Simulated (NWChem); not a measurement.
# CH2ClF (chlorofluoromethane) at B3LYP/6-31G(d) (spherical functions)

What is the vertical electron affinity of CH2ClF (chlorofluoromethane) at B3LYP/6-31G* (spherical functions)? 

The results are computed with NWChem 7.3.0.

3 further runs of the same task are left out: 3 set aside as unsound or not needed.

**Experimental background.**

From NIST CCCBDB, for the gas: dipole moment 1.82 D.

How close the calculation comes is told below.

## Step 1: The structure to begin with

The species is CH2ClF (5 atoms), meant as a singlet with charge 0. As SMILES, `FCCl`. The coordinates come from a PBE0-D4/def2-TZVP relaxation.

Bond lengths: F1–C2 1.355 Å, C2–Cl3 1.766 Å, C2–H4 1.089 Å, C2–H5 1.089 Å. Angles: F1–C2–Cl3 110.5°, F1–C2–H4 109.3°, F1–C2–H5 109.3°, Cl3–C2–H4 107.8°, Cl3–C2–H5 107.8°, H4–C2–H5 112.3°.

## Step 2: Energy and gradient at B3LYP/6-31G(d) (spherical functions)

The input, run.py:

```python
from ase import Atoms
from ase.calculators.nwchem import NWChem

atoms = Atoms(['F', 'C', 'Cl', 'H', 'H'], positions=[
    [-0.970450, 0.560520, 0.766500],
    [0.083560, 0.089320, 0.058070],
    [-0.422970, -1.232890, -0.998060],
    [0.832130, -0.302600, 0.745580],
    [0.477720, 0.885670, -0.572080],
])

calc = NWChem(
    label='ch2clf',
    theory='dft',
    memory='2200 mb',
    basis='6-31G*',
    basispar='spherical bse',
    dft={'xc': 'b3lyp', 'mult': '1', 'grid': 'xfine', 'convergence': 'energy 1e-08', 'iterations': '100', 'mulliken': None},
)
atoms.calc = calc

forces = atoms.get_forces()
e = atoms.get_potential_energy()
print(f"E = {e:.6f} eV")
print("forces (eV/A):")
for s, f in zip(atoms.symbols, forces):
    print(f"{s:2s} {f[0]:10.5f} {f[1]:10.5f} {f[2]:10.5f}")
print("dipole (e A):", atoms.get_dipole_moment().round(4))
```

Run with:

```console
export ASE_NWCHEM_COMMAND="nwchem PREFIX.nwi > PREFIX.nwo"
python run.py
```

Standard output:

```text
E = -16308.494546 eV
forces (eV/A):
F    -0.28349    0.12876    0.19232
C     0.25027    0.35456    0.25253
Cl   -0.19468   -0.53973   -0.43436
H     0.12187    0.00159    0.02422
H     0.10603    0.05482   -0.03471
dipole (e A): [0.3458 0.1613 0.0525]
```

The calculator wrote ch2clf.nwi:

```
title "ch2clf"

permanent_dir ch2clf

scratch_dir ch2clf

start ch2clf

geometry units angstrom nocenter noautosym noautoz
  F  -9.7045000000000003e-01 5.6052000000000002e-01 7.6649999999999996e-01
  C  8.3559999999999995e-02 8.9319999999999997e-02 5.8069999999999997e-02
  Cl -4.2297000000000001e-01 -1.2328900000000000e+00 -9.9805999999999995e-01
  H  8.3213000000000004e-01 -3.0259999999999998e-01 7.4558000000000002e-01
  H  4.7771999999999998e-01 8.8566999999999996e-01 -5.7208000000000003e-01
end

memory 2200 mb

basis spherical bse noprint
   * library 6-31G*
end

dft
  xc b3lyp
  mult 1
  grid xfine
  convergence energy 1e-08
  iterations 100
  mulliken
end

task dft gradient
```

ch2clf.nwo:

```text
Northwest Computational Chemistry Package (NWChem) 7.3.0
             --------------------------------------------------------

           Job information
           ---------------

    nwchem branch   = 7.3.0
    use scalapack   = T
    input           = ch2clf.nwi
    prefix          = ch2clf.
    data base       = ch2clf/ch2clf.db
    status          = startup
    nproc           =        1

           Memory information
           ------------------

    heap     =     72089596 doubles =      550.0 Mbytes
    stack    =     72089601 doubles =      550.0 Mbytes
    global   =    144179200 doubles =     1100.0 Mbytes (distinct from heap & stack)
    total    =    288358397 doubles =     2200.0 Mbytes
    verify   = yes
    hardfail = no

           Directory information
           ---------------------

  0 permanent = ch2clf
  0 scratch   = ch2clf

[... 94 lines left out ...]
  convergence criterion.
[... 17 lines left out ...]
          Convergence on gradient requested:  5.00D-04
[... 27 lines left out ...]
          Convergence aids based upon iterative change in
[... 28 lines left out ...]
 1-e energy   =   -1028.028179
[... 39 lines left out ...]
         Total DFT energy =     -599.326125168110
[... 2 lines left out ...]
    Exchange-Corr. energy =      -44.937443603376
[... 418 lines left out ...]
          Convergence on energy requested:  1.00D-08
[... 25 lines left out ...]
          Spatial weights used:  Erf1
[... 4 lines left out ...]
          total energy or number of iterations.
[... 21 lines left out ...]
                                      ch2clf

  charge          =   0.00
  wavefunction    = closed shell

                         DFT ENERGY GRADIENTS

    atom               coordinates                        gradient
                 x          y          z           x          y          z
   1 F      -1.833885   1.059229   1.448475    0.005513  -0.002504  -0.003740
   2 C       0.157906   0.168790   0.109736   -0.004867  -0.006895  -0.004911
   3 Cl     -0.799297  -2.329824  -1.886060    0.003786   0.010496   0.008447
   4 H       1.572498  -0.571831   1.408942   -0.002370  -0.000031  -0.000471
   5 H       0.902760   1.673674  -1.081074   -0.002062  -0.001066   0.000675

                 ----------------------------------------
                 |  Time  |  1-e(secs)   |  2-e(secs)   |
                 ----------------------------------------
                 |  CPU   |       0.00   |       1.25   |
                 ----------------------------------------
                 |  WALL  |       0.00   |       1.25   |
                 ----------------------------------------

 Task  times  cpu:        7.8s     wall:        7.8s
 Total times  cpu:        7.8s     wall:        7.8s
```

Run time: 8.7 s. Hardware: 1 thread of Intel Xeon 6975P-C (Granite Rapids), shared host; peak memory 0.13 GiB.

## Step 3: The doublet anion: the energy at UB3LYP/6-31G(d) (spherical functions)

The input, ch2clf.nw:

```
echo
start ch2clf
title "CH2ClF B3LYP"
memory 2200 mb
charge -1

geometry units angstroms noautosym nocenter noautoz
   F    -0.970450    0.560520    0.766500
   C     0.083560    0.089320    0.058070
   Cl   -0.422970   -1.232890   -0.998060
   H     0.832130   -0.302600    0.745580
   H     0.477720    0.885670   -0.572080
end

basis spherical bse
   * library 6-31G*
end

dft
   xc b3lyp
   mult 2
   grid xfine
   convergence energy 1e-08
   maxiter 100
   mulliken
end

task dft energy
```

Run with:

```console
nwchem ch2clf.nw > ch2clf.out
```

Standard output:

```text
[...]
          Wavefunction type:  spin polarized.
          No. of atoms     :     5
          No. of electrons :    35
[...]
          Charge           :    -1
          Spin multiplicity:     2
[...]
          AO basis - number of functions:    50
[...]
              XC Information
              --------------
                         B3LYP Method XC Potential
                     Hartree-Fock (Exact) Exchange  0.200
                        Slater Exchange Functional  0.800 local
                    Becke 1988 Exchange Functional  0.720 non-local
              Lee-Yang-Parr Correlation Functional  0.810
                  VWN I RPA Correlation Functional  0.190 local
[...]
 d= 0,ls=0.0,diis     1   -599.0066346365 -7.01D+02  1.54D-01  3.77D-01     1.3
[...]
 d= 0,ls=0.0,diis    13   -599.2011385876 -1.07D-09  2.84D-06  7.99D-11    14.9
[...]
         Total DFT energy =     -599.201138587621
      One electron energy =    -1038.562005648665
           Coulomb energy =      382.961463961581
    Exchange-Corr. energy =      -45.270493460211
 Nuclear repulsion energy =      101.669896559675
[...]
      Total Density - Mulliken Population Analysis
     ---------------------------------------------
    Atom       Charge   Shell Charges
 -----------   ------   -------------------------------------------------------
    1 F    9     9.37   2.00  0.92  3.33  1.03  2.07  0.02
    2 C    6     5.96   2.00  0.71  1.94  0.47  0.77  0.08
    3 Cl  17    17.59   2.00  2.00  5.97  1.37  3.53  0.57  2.08  0.06
    4 H    1     1.04   0.54  0.50
    5 H    1     1.04   0.54  0.50
[...]
      <S2> =      0.7516 (Exact =     0.7500)
[...]
```

Wall time 16 s (1 thread of Intel Xeon 6975P-C (Granite Rapids), shared host); peak memory 0.13 GiB.

## Step 4: What came out

Level: B3LYP/6-31G* (spherical functions).

| quantity | value |
| --- | --- |
| singlet CH2ClF: total energy | -599.32613 Eh |
| singlet CH2ClF: dipole moment | 1.85 D |
| singlet CH2ClF: HOMO energy | -8.41 eV |
| singlet CH2ClF: LUMO energy | 0.75 eV |
| singlet CH2ClF: HOMO–LUMO gap | 9.16 eV |
| singlet CH2ClF: largest force on an atom | 0.720 eV/Å |
| doublet anion: total energy | -599.20114 Eh |
| doublet anion: HOMO energy (highest over α and β) | 6.02 eV |
| doublet anion: LUMO energy (lowest over α and β) | 8.55 eV |
| doublet anion: ⟨S²⟩ | 0.752 |
| vertical electron affinity (to the doublet anion) | -3.401 eV |

In words: The anion lies 3.40 eV (78 kcal/mol) above the neutral: the electron isn't bound at this level, and such a value depends on the basis. Without diffuse functions anions come out too high. The largest force (singlet CH2ClF) is 0.72 eV/Å: the shape isn't a stationary point for this species at this level. At B3LYP/6-31G*: Experiment gives 1.82 D for the dipole moment (NIST CCCBDB), so the computed value is 0.03 D (1.7 %) too high. The HOMO (doublet anion) lies at positive energy, 6.02 eV; only total energies tell whether the electron is bound.
